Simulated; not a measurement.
# Computed properties of GaSe

GaSe:
```
CELL_PARAMETERS angstrom
      3.81573     0.00000     0.00000
     -1.90787     3.30452     0.00000
      0.00000     0.00000    18.23412
ATOMIC_POSITIONS crystal
  Ga 0.33333 0.66667 0.18230
  Ga 0.66667 0.33333 0.81770
  Ga 0.66667 0.33333 0.68230
  Ga 0.33333 0.66667 0.31770
  Se 0.33333 0.66667 0.61804
  Se 0.66667 0.33333 0.38196
  Se 0.66667 0.33333 0.11804
  Se 0.33333 0.66667 0.88196
```

Space group P6_3/mmc (No. 194); conventional cell a = 3.816 Å, b = 3.816 Å, c = 18.234 Å, α = 90.00°, β = 90.00°, γ = 120.00°.

Method: DFT-PBE with PAW potentials. The cell and atoms are relaxed at this level. Other levels are named where they apply.

### Cell and energy

```
Item                                                           Value
-----------------------------------------------------  -------------
Volume per atom                                             28.74 Å³
Density                                                   4.30 g/cm³
Formation energy from the elements (no fitted shifts)  -0.59 eV/atom
```

### Electronic structure

```
Property                                                   Value
-----------------------  ---------------------------------------
Band gap                   1.34 eV (smallest direct gap 1.36 eV)
Valence-band maximum     on the K–Γ line, 86 % of the way from K
Conduction-band minimum                                     at Γ
```

Measured values beside these (the calculation is for a static lattice, so differences also hold thermal and zero-point effects unless the basis says static lattice):

| quantity | measured | PBE | basis and source |
|---|---|---|---|
| gap (eV) | 2.02 | 1.34 (no spin–orbit coupling) | temperature not stated; as given in Sangtae Kim, Miso Lee, Changho Hong et al., Scientific Data (2020), doi:10.1038/s41597-020-00723-8 |

The PBE relaxation kept the symmetry of its start. The volume lies over 15 % above that of the usual cell of this phase: another minimum, or an error of the functional. A crystal of weakly bound layers computed without a dispersion correction: the cell and the soft elastic constants depend strongly on that. The references are the lowest solids computed at this level, not always the standard phases. Spin–orbit coupling is left out wherever it is not named.

Potentials: the earlier of the program's two PAW sets.
